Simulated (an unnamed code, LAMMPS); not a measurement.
## Ladder of methods for the high-frequency dielectric constant of rock-salt NaI

Reference value: 3.01 (measured, 297 K, copied from a table, unchecked, long-wavelength limit of the electronic terms of a dispersion formula fitted to measured refractive indices over 0.25-40.0 um; lattice terms left out; as tabulated in Li (1976), doi:10.1063/1.555536).

Question: What do ionic model catlow1977, LDA, PBE, PBEsol, r²SCAN give, and how far is each from the reference?

Answer: 
```csv
level (code),value,cell (Å³/atom),difference (%)
"ionic model catlow1977 (shell model, LAMMPS)",3.06,32.15,+1.7
LDA (unnamed code),3.63 ± 0.008,30.66,+21
PBE (unnamed code),3.33 ± 0.007,34.80,+10.6
PBEsol (unnamed code),3.48 ± 0.008,32.82,+15.6
r²SCAN (unnamed code),3.16,33.71,+5.0
```

Leaving aside ionic model catlow1977 (such potentials are often fitted to it): Once the reference is moved by up to 10.0 % (a margin picked here for doubts on the reference and the settings, and for temperature and zero-point motion) and values within 1.7 % count as equal, the nearest can be r²SCAN (+5.0 %) or PBE (+10.6 %). Farthest off among them: LDA (+21 %).

The reference isn't brought to a static lattice, while the calculations are for one, so the differences are not the levels' errors alone.  A ± on a computed value is a rough bar: the spread of its extrapolation, a floor set from checks against published values, or a statistical error. Each level is taken at its own relaxed cell. Cutoffs differ between the levels. The unnamed code's density-functional and Hartree–Fock values are scalar-relativistic unless marked +SOC, with PAW data made under PBE.

Empirical potentials (ionic model catlow1977) are fitted to chosen data: where that held the value shown, agreement is built in, and what lay outside the fit can be far off.

Differences are worked out from the printed values.

The unnamed code is a program for electronic structure.
